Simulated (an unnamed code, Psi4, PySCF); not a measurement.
System: water, H$_{2}$O, charge 0, multiplicity 1. SMILES: O
Structure (B3LYP-D3(BJ)/def2-TZVP (unnamed code) minimum search):
```
O
H 1 0.9627
H 1 0.9627 2 105.24
```
Charge 0, spin multiplicity 1.

PBE/6-31G* beside other levels, property by property. Set-up: dispersion terms only where a functional's name holds one; valence correlation only; no spin-orbit coupling; each state is the SCF solution reached for its charge and spin; 6-311+G** with 5d; UHF or UKS for open shells; atomisation electronic, to ground-state atoms; non-relativistic; six Cartesian d functions in 6-31G* and its kin unless marked 5d. CBS(X,Y): correlation extrapolated as X^-3; Hartree-Fock from the larger set (for Q and 5 zeta extrapolated as (X+1)exp(-9√X)). First-principles rows: single points at B3LYP-D3(BJ) geometries (unnamed code), with unscaled harmonic terms from B3LYP/6-31G* at its own minima, enthalpies of formation by atomisation with measured atoms. Anions need diffuse functions, which STO-3G, LANL2DZ, def2-SVP, cc-pVDZ and Pople sets without + lack. Levels can end on unlike triplets.

Measured values: Active Thermochemical Tables 1.112 (ions: stationary electron), as tabulated in the package chemicals; Active Thermochemical Tables 1.112 (ions: stationary electron), as tabulated in the package chemicals; G2/97 table in ASE (Curtiss et al.), the entry of HO doubted and unchecked; NIST CCCBDB, as tabulated in the package chemicals; they hold spin-orbit and core effects, anharmonicity. Coupled cluster (unnamed code) is a level with limits of its own, used here on species with T1 under 0.025 (0.045 for open shells) and stable references: (a) CCSD(T)/CBS(aug-cc-pVTZ,aug-cc-pVQZ); (b) CCSD(T)/CBS(cc-pVQZ,cc-pV5Z).

```tsv
property	PBE/6-31G* (unnamed code)	B3LYP/6-311+G** (unnamed code)	M06-2X/6-31G* (5d) (PySCF)	wB97X-D/6-31G* (Psi4)	to compare with
proton affinity at O (heteroatom site), enthalpy at 298 K, to [OH3+] (kcal/mol)	169.4	164.3	168.1	170.3	164.8 measured
size of the dipole moment (D)	2.03	2.16	2.13	2.13	1.85 measured
H-O bond dissociation enthalpy at 298 K, to [OH] (HO) + H atom (kcal/mol)	111.1	114.8	111.2	111.0	119.3 measured
vertical ionisation energy to the doublet (eV)	12.33	12.78	12.41	12.39	12.76 coupled cluster (a)
atomisation energy (kcal/mol)	221.8	228.6	218.1	219.4	232.8 coupled cluster (b)
enthalpy of formation at 298 K (kcal/mol)	-46.9	-53.7	-43.2	-44.5	-57.8 measured
deprotonation enthalpy (H-O bond) at 298 K, to [OH-] + H+ (kcal/mol)	425.5	388.8	423.2	425.3	390.3 measured
vertical triplet-singlet gap, E(triplet) - E(singlet) (eV)	7.69	7.46	8.01	8.07	7.31 coupled cluster (a)
```

As the rows show:
- proton affinity at O (heteroatom site), enthalpy at 298 K, to [OH3+]: PBE/6-31G* lies 4.6 kcal/mol above the measured value.
- size of the dipole moment: PBE/6-31G* lies 0.18 D above the measured value.
- H-O bond dissociation enthalpy at 298 K, to [OH] (HO) + H atom: PBE/6-31G* lies 8.2 kcal/mol below the measured value.
- vertical ionisation energy to the doublet: PBE/6-31G* lies 0.43 eV below coupled cluster.
- atomisation energy: PBE/6-31G* lies 11.0 kcal/mol below coupled cluster.
- enthalpy of formation at 298 K: PBE/6-31G* lies 10.9 kcal/mol above the measured value.
- deprotonation enthalpy (H-O bond) at 298 K, to [OH-] + H+: PBE/6-31G* lies 35.2 kcal/mol above the measured value.
- vertical triplet-singlet gap, E(triplet) - E(singlet): PBE/6-31G* lies 0.38 eV above coupled cluster.

The properties are those with a value to compare with, at most eight drawn at random. No case is left out for the size of its miss. Left out are saddle points of the reference geometry, anions that the best level run finds unbound, excited spin states, species near biochemistry, cases with under five habitual levels, runs that failed or whose electronic state is in doubt, and table entries that another table contradicts.
